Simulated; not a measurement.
In PBE in a plane-wave PAW code, ZrSi$_{2}$ in the orthorhombic phase (Cmcm; Zr on 4c, Si on 4c, Si on 4c) relaxes to a = 3.706 Å, b = 14.799 Å, c = 3.677 Å. Its formation energy from the elements is -0.67 eV/atom, with no fitted shifts.

Electronic character: metallic (no gap).

Measured, for comparison: ΔH_f (eV/atom) -0.62 [room temperature; 298 K; as given in Amanda Wang, Ryan Kingsbury, Matthew McDermott et al., Scientific Reports (2021), doi:10.1038/s41598-021-94550-5] against -0.67. The calculation is for a static lattice.

The cell was relaxed with PBE under the symmetry of its start. No spin polarisation was allowed. The references are the lowest solids computed at this level, not always the standard phases. Scalar-relativistic: spin–orbit coupling is off unless named, which matters more the heavier the elements.

Potentials: the later of the program's two PAW sets.
